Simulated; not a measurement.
**BSiH (singlet): one geometry, many settings at distance Si1–B2 = 3.529 Å**

What do other methods and options give for BSiH (singlet) at this geometry, and how long do they take?

Computed with an electronic-structure code, Gaussian basis. Level: the settings change from run to run.

26 further runs of the same task are left out: 2 for a known fault of the program, 17 that didn't finish, 7 set aside as unsound or not needed.

## (1) The system

The geometry derives from a PBE0/def2-TZVP stationary point (not a proven minimum). One bond is set to the value named and the two fragments are kept rigid.

3 atoms, charge 0, spin multiplicity 1.

Atoms are counted from 1 here; the program's logs count them from 0.

Bond lengths: B2–H3 1.186 Å.

## (2) BCCD on RHF/6-31G

in.yaml

```yaml
crystal:
  periodic: [false, false, false]
  atoms:
    - {symbol: Si, position_ang: [0.000000, 0.000000, 2.747989]}
    - {symbol: B, position_ang: [0.000000, 0.000000, -0.781011]}
    - {symbol: H, position_ang: [0.000000, 0.000000, -1.966977]}
basis:
  gaussian: {orbitals: 6-31G}
magnetization: {spin_polarized: false}
hamiltonian: {pseudopotentials: {relativity: none}}
correlation: {method: bccd, electrons: all}
```

Started as:

```bash
dft run in.yaml --threads 1 --pin off --events-out ev --progress --plain --max-ram 2393MiB
```

What it wrote (excerpt; [...] marks lines left out):

```text
Functional definition: HF
  name "HF"
  cite "Fock, Z. Phys. 61, 126 (1930) doi:10.1007/BF01340294"
  parent pbe
[...]
298 factors; integrals over basis functions are off by at most 2.6e-4 eV
[...]
mean field -8541.38790006 eV, -313.8902157667 hartree, gradient 2.1e-6 eV, S^2 0.000000; 8 other end points of the search recorded, 0 dependent functions left out; unrestricted orbitals would lower it
[...]
determinant -8541.38790006 eV, -313.8902157667 hartree, with singles and doubles -8544.23195257 eV, -313.9947327684 hartree
determinant -8540.36764715 eV, -313.8527221638 hartree, with singles and doubles -8543.34548417 eV, -313.9621556558 hartree
unrestricted determinant -8542.53545088 eV, -313.9323874814 hartree, S^2 1.3676
reference -8541.38790006 eV, -313.8902157667 hartree; 10, 10 occupied and 14, 14 virtual orbitals, 298 factors
second order -1.82811282 eV of doubles, -0.00000000 eV of singles
cycle   1  -2.84907777 eV  change   -5.0e-3 eV  update   1.8e-2
[...]
cycle  19  -2.87031135 eV  change   -2.1e-5 eV  update   1.4e-5
WARN: the results are in doubt because among natural orbitals full CI differs from the method by -0.231 eV
Total energy: -8544.25821141 eV, -313.9956977632 hartree
In doubt: among natural orbitals full CI differs from the method by -0.231 eV
```

Wall time 0.63 s (1 thread of Arm Neoverse V2, shared host).

From the report: correlation -2.8703 eV; largest double amplitude 0.25. Mind the lines of doubt at the end of the log.

## (3) CCSDT(Q)/B on RHF/6-31G

Changes to in.yaml since step 2:

```diff
@@ -9,3 +9,3 @@
 magnetization: {spin_polarized: false}
-hamiltonian: {pseudopotentials: {relativity: none}}
-correlation: {method: bccd, electrons: all}
+correlation: {method: ccsdt_q_b, electrons: valence}
+scf: {lower_state_search: off}
```

Same command.

What it wrote (excerpt; [...] marks lines left out):

```text
Functional definition: HF
  name "HF"
  cite "Fock, Z. Phys. 61, 126 (1930) doi:10.1007/BF01340294"
  parent pbe
[...]
486 factors; integrals over basis functions are off by at most 1.1e-7 eV
[...]
mean field -8541.38790973 eV, -313.8902161220 hartree, gradient 2.0e-6 eV, S^2 0.000000; 0 other end points of the search recorded, 0 dependent functions left out
6 core orbitals not correlated: weight in the atoms' cores, before any rotation towards them, 1.000 or more for the frozen orbitals, at most 0.000 for the correlated occupied ones
reference -8541.38790973 eV, -313.8902161220 hartree; 4, 4 occupied and 14, 14 virtual orbitals, 486 factors
second order -1.69370904 eV of doubles, -0.00000000 eV of singles
cycle   1  -2.25898284 eV  change   -5.7e-1 eV  update   8.9e-2
[...]
cycle  22  -3.09690818 eV  change   -5.8e-8 eV  update   5.1e-8
perturbative correction -0.07736199 eV, -0.0028430006 hartree
WARN: these amplitudes may be one of several solutions (largest doubles amplitude 0.55, level shift 0.00 eV)
Total energy: -8544.56217990 eV, -314.0068683989 hartree
Checks for a lower state left out: stability, starts, cluster_reference, orbital_swaps, neighbouring_geometries, increment
```

Wall time 1.5 s (1 thread of Arm Neoverse V2, shared host).

From the report: correlation -3.1743 eV; T1 0.156; largest double amplitude 0.55. The report flags that the cluster equations may have other roots.

## (4) CASSCF(2,10)/6-31G

Changes to in.yaml since step 3:

```diff
@@ -8,4 +8,4 @@
   gaussian: {orbitals: 6-31G}
-magnetization: {spin_polarized: false}
-correlation: {method: ccsdt_q_b, electrons: valence}
-scf: {lower_state_search: off}
+hamiltonian: {pseudopotentials: {relativity: none}}
+correlation: {active_space: {window: {electrons: 2, orbitals: 10}}}
+output: {forces: true}
```

The command is unchanged.

What it wrote (excerpt; [...] marks lines left out):

```text
Functional definition: HF
  name "HF"
  cite "Fock, Z. Phys. 61, 126 (1930) doi:10.1007/BF01340294"
  parent pbe
[...]
298 factors; integrals over basis functions are off by at most 2.6e-4 eV
[...]
mean field -8541.38790006 eV, -313.8902157667 hartree, gradient 2.1e-6 eV, S^2 0.000000; 8 other end points of the search recorded, 0 dependent functions left out
reference -8541.38790006 eV, -313.8902157667 hartree; 10, 10 occupied and 14, 14 virtual orbitals, 298 factors
state -8542.31877764 eV, -313.9244248867 hartree
[...]
Total energy: -8542.31877764 eV, -313.9244248867 hartree
Atom 0 at     0.000000     0.000000     2.747989 Å, force    -0.000000     0.000000    -0.353860 eV/Å
Atom 1 at     0.000000     0.000000    -0.781011 Å, force     0.000000    -0.000000     1.246759 eV/Å
Atom 2 at     0.000000     0.000000    -1.966977 Å, force    -0.000000     0.000000    -0.892899 eV/Å
Dipole moment:    -0.000000    -0.000000    -0.480987 e Å
```

Wall time 3.3 s (1 thread of Arm Neoverse V2, shared host).

From the report: 100 determinants; active occupations 1.88, 0.05, 0.05, 0.01, 0.00, 0.00, 0.00, 0.00, 0.00, 0.00.

## (5) BCCD on UHF/6-31G

in.yaml

```yaml
crystal:
  periodic: [false, false, false]
  atoms:
    - {symbol: Si, position_ang: [0.000000, 0.000000, 2.747989]}
    - {symbol: B, position_ang: [0.000000, 0.000000, -0.781011]}
    - {symbol: H, position_ang: [0.000000, 0.000000, -1.966977]}
basis:
  gaussian: {orbitals: 6-31G, fitting: {mean_field: def2-universal-jkfit}}
magnetization: {spin_polarized: true, initial_magnetization: 0}
correlation: {method: bccd, electrons: all}
output: {forces: true}
```

Same command.

What it wrote (excerpt; [...] marks lines left out):

```text
Functional definition: HF
  name "HF"
  cite "Fock, Z. Phys. 61, 126 (1930) doi:10.1007/BF01340294"
  parent pbe
[...]
221 factors; integrals over basis functions are off by at most 4.9e-2 eV
[...]
mean field -8542.55722668 eV, -313.9331877272 hartree, gradient 5.9e-7 eV, S^2 1.899496; 45 other end points of the search recorded, 0 dependent functions left out
determinant -8542.55722668 eV, -313.9331877272 hartree, with singles and doubles -8544.34152786 eV, -313.9987595860 hartree
determinant -8542.53511460 eV, -313.9323751235 hartree, with singles and doubles -8545.11790169 eV, -314.0272907983 hartree
determinant -8542.53239258 eV, -313.9322750910 hartree, with singles and doubles -8544.31392832 eV, -313.9977453216 hartree
determinant -8542.47723460 eV, -313.9302480726 hartree, with singles and doubles -8544.15613739 eV, -313.9919466122 hartree
[...]
determinant -8541.91906503 eV, -313.9097357190 hartree, with singles and doubles -8544.76289215 eV, -314.0142444381 hartree
reference -8542.43502287 eV, -313.9286968202 hartree; 10, 10 occupied and 14, 14 virtual orbitals, 221 factors
second order -1.61810928 eV of doubles, -0.00000000 eV of singles
cycle   1  -2.82890850 eV  change   -4.3e-4 eV  update   4.1e-3
[...]
cycle  16  -2.82406296 eV  change    4.2e-6 eV  update   1.9e-6
WARN: the results are in doubt because among natural orbitals full CI differs from the method by +0.990 eV
[...]
Total energy: -8545.25908583 eV, -314.0324792197 hartree
Atom 0 at     0.000000     0.000000     2.747989 Å, force    -0.000000     0.000000    -0.376681 eV/Å
Atom 1 at     0.000000     0.000000    -0.781011 Å, force     0.000000     0.000000     1.758174 eV/Å
Atom 2 at     0.000000     0.000000    -1.966977 Å, force    -0.000000    -0.000000    -1.381493 eV/Å
Dipole moment:    -0.000000    -0.000000    -0.512441 e Å
In doubt: among natural orbitals full CI differs from the method by +0.990 eV
```

It took 9 s on 1 thread of Arm Neoverse V2, shared host.

From the report: ⟨S²⟩ of the determinant 1.000 (pure singlet: 0.00); correlation -2.8241 eV; largest double amplitude 0.40. The determinant is far from a pure spin state, so its energy mixes those of several spin states (harmless only where they are near-degenerate, as at dissociation). Mind the lines of doubt at the end of the log.

## (6) The runs in one table

Where basis and cores are those of an earlier FCI/6-31G run (-8544.5040 eV), and the state is the same kind, the miss against it is given. † marks a result that the program doubts.

| level | correlated | functions | energy (eV) | from FCI (meV) | time |
| --- | --- | --- | --- | --- | --- |
| BCCD on RHF/6-31G † | all | 24 | -8544.2582 |  | 0.63 s |
| CCSDT(Q)/B on RHF/6-31G † | valence | 24 | -8544.5622 | -58.1 | 1.5 s |
| CASSCF(2,10)/6-31G |  | 24 | -8542.3188 |  | 3.3 s |
| BCCD on UHF/6-31G † | all | 24 | -8545.2591 |  | 9 s |

## (7) Results

```
quantity                        value
    runs                            4
quickest  BCCD on RHF/6-31G †, 0.63 s
 slowest     BCCD on UHF/6-31G †, 9 s
```

In words: Total energies in different bases, with other cores or another treatment of relativity can't be set against each other. BCCD on UHF/6-31G † took 14 times as long as BCCD on RHF/6-31G †; the jobs differ in more than the method.
